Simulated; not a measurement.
With HSE06 in a plane-wave PAW code, KBr in the rock salt structure (Fm-3m) relaxes to a = 6.666 Å. K has 6 nearest neighbours from 3.33 Å (octahedral); Br has 6 nearest neighbours from 3.33 Å (octahedral).

The Kohn–Sham gap is 5.52 eV (direct). The valence maximum lies at Γ and the conduction minimum at Γ. Gap from HSE06 with spin–orbit coupling: 5.35 eV (at the special points and the edges found without it).

The bulk modulus is 14.2 GPa. Bader charges are K +0.85, Br -0.85 e.

Measured, for comparison: gap (eV) 7.40 [temperature not stated; as given in arXiv:cond-mat/9809176] against 5.52 (5.35 with spin–orbit coupling); a (Å) 6.541 [0 K or low temperature; as given in Klaus Doll, Hermann Stoll, Physical review. B, Condensed matter (1998), arXiv:cond-mat/9801031] against 6.666; B₀ (GPa) 17.9 [0 K or low temperature; 0 K; as given in Klaus Doll, Hermann Stoll, Physical review. B, Condensed matter (1998), arXiv:cond-mat/9801031] against 14.2. The calculation is for a static lattice.

The HSE06 relaxation kept the symmetry of its start. The hybrid was solved on a coarse mesh, the path and, where they were found, the r²SCAN edge points; its band edges are the extreme levels among these. Spin–orbit coupling is left out wherever it is not named.

Potentials: the later of the program's two PAW sets.
